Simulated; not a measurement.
In the unnamed program at the r²SCAN level (PAW), SrTiO$_{3}$ in the cubic perovskite structure (Pm-3m) relaxes to a = 3.907 Å. Sr has 12 nearest neighbours from 2.76 Å (cuboctahedral); Ti has 6 nearest neighbours from 1.95 Å (octahedral). Its formation energy from the elements is -3.43 eV/atom, with no fitted shifts.

The Kohn–Sham gap is 2.26 eV (indirect). The valence maximum lies at R and the conduction minimum at Γ. HSE06 on the same cell gives 3.32 eV. Gap from r²SCAN with spin–orbit coupling: 2.24 eV.

An equation-of-state fit gives a bulk modulus of 189 GPa. Bader charges are Sr +1.63, Ti +2.34, O -1.32 e.

Measured, for comparison: gap (eV) 3.59 [indirect; static lattice; as given in Anna Miglio, Véronique Brousseau-Couture, Emile Godbout et al., npj Computational Materials (2020), arXiv:2011.12765] against 2.26 (2.24 with spin–orbit coupling); HSE06 3.32; a (Å) 3.890 [0 K or low temperature; 0 K; as given in D. I. Bilc, R. Orlando, R. Shaltaf et al., Physical Review B (2008), arXiv:0805.0753] against 3.907. The calculation is for a static lattice.

The cell was relaxed with r²SCAN under the symmetry of its start. No spin polarisation was allowed. The references are the lowest solids computed at this level, not always the standard phases (solids in place of the gases). Scalar-relativistic: spin–orbit coupling is off unless named, which matters more the heavier the elements.

Potentials: the later of the program's two PAW sets.
